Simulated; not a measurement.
In the unnamed program at the LDA level (PAW), LiTaO₃ in the trigonal phase (R3c; Li on 6a, Ta on 6a, O on 18b) relaxes to a = 5.073 Å, c = 13.659 Å. Ta has 6 nearest neighbours from 1.91 Å (octahedral). Against the elements it lies at -2.85 eV/atom, with no fitted shifts.

The Kohn–Sham gap is 3.82 eV (indirect).

Perturbation theory gives ε∞ = 5.10 (xx = yy), 5.25 (zz). Letting the ions move raises it to ε0 = 39.6 (xx = yy), 36.4 (zz). Born charges are Li +1.11, Ta +7.31, O -2.81 e. Without the LO–TO term the highest mode at Γ lies at 919 cm^-1.

Measured, for comparison: gap (eV) 3.93 [experimental column, as cited; temperature not stated; as given in arXiv:1204.4024] against 3.82 (no spin–orbit coupling); ΔH_f (eV/atom) -2.94 [room temperature; 298 K; as given in Amanda Wang, Ryan Kingsbury, Matthew McDermott et al., Scientific Reports (2021), doi:10.1038/s41598-021-94550-5] against -2.85. The calculation is for a static lattice.

Symmetry was held in the LDA relaxation. The run is not spin-polarised. The references are the lowest solids computed at this level, not always the standard phases (solids in place of the gases). Scalar-relativistic: spin–orbit coupling is off unless named, which matters more the heavier the elements.

Potentials: the later of the program's two PAW sets.
